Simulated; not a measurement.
For PbCl2 (Pnma, No. 62), PBE (plane waves, PAW) gives:

- cohesive energy = 3.13 eV/atom
- band gap at the measured cell = 3.70 eV

Task: What does HSE06 (plane waves, PAW) give for the same quantities?

Result: 
- cohesive energy: 3.04 eV/atom (shrinks by 0.09 eV/atom)
- band gap at the measured cell: 4.70 eV (increases by 1.00 eV)

For comparison: band gap 4.86 eV (measured, temperature not stated, not corrected to a static lattice; as tabulated in Jishi et al. (2016), arXiv:1606.03425).

Changes are worked out from the printed values.

Unless a cell is named, each level is at its own relaxed cell (PBE 28.23, HSE06 27.62 Å³/atom).

Levels without +SOC leave out spin–orbit coupling, which shifts energies and cells of such heavy elements.

Levels without +SOC have no spin–orbit coupling; where heavier elements are present it shifts gaps, mostly down, and can invert bands. Density-functional gaps are differences of (generalised) Kohn–Sham levels.

The program's density-functional and Hartree–Fock values are scalar-relativistic unless marked +SOC, with PAW data made under PBE.
